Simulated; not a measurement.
With the unnamed program at the LDA level (PAW), InAs in the zinc blende structure (F-43m) relaxes to a = 6.026 Å. As has 4 nearest neighbours from 2.61 Å (tetrahedral); In has 4 nearest neighbours from 2.61 Å (tetrahedral). Its formation energy from the elements is -0.20 eV/atom, with no fitted shifts.

Electronic character: no gap, with almost no states at the Fermi level (zero-gap or semimetallic).

The bulk modulus is 600 kbar. The relaxed-ion elastic constants in GPa are C11 = 84.4, C12 = 47.9, C44 = 37.9. The elastic constants imply a Debye temperature near 244 K. The highest mode at Γ lies at 26.7 meV.

Measured, for comparison: gap (eV) 0.44 [E0, Γ; static lattice; as given in arXiv:2302.06325] against 0.00 (no spin–orbit coupling); a (Å) 6.047 [static lattice; 0 K; as given in Daniel Mejia-Rodriguez, S. B. Trickey, Physical review. B. (2018), arXiv:1807.09216] against 6.026; B₀ (GPa) 58.6 [static lattice; 0 K; as given in Daniel Mejia-Rodriguez, S. B. Trickey, Physical review. B. (2018), arXiv:1807.09216] against 60.0. The calculation is for a static lattice.

The cell was relaxed with LDA under the symmetry of its start; of distortions, only those at the zone centre were tested. As this level gives no gap, shear constants depend on the k-mesh and smearing (Fermi–Dirac, 0.1 eV here). The references are the lowest solids computed at this level, not always the standard phases. Scalar-relativistic: spin–orbit coupling is off unless named, which matters more the heavier the elements.

Potentials: the later of the program's two PAW sets.
